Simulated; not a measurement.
According to PBEsol in a plane-wave PAW code, Ir in the fcc (Cu type) structure (Fm-3m) relaxes to a = 3.830 Å. Ir has 12 nearest neighbours from 2.71 Å (cuboctahedral).

Electronic character: metallic (no gap).

Measured, for comparison: a (Å) 3.831 [static lattice; 0 K; as given in Daniel Mejia-Rodriguez, S. B. Trickey, Physical review. B. (2018), arXiv:1807.09216] against 3.830. The calculation is for a static lattice.

The PBEsol relaxation kept the symmetry of its start. The run is not spin-polarised. Scalar-relativistic: spin–orbit coupling is off unless named, which matters more the heavier the elements.

Potentials: the later of the program's two PAW sets.
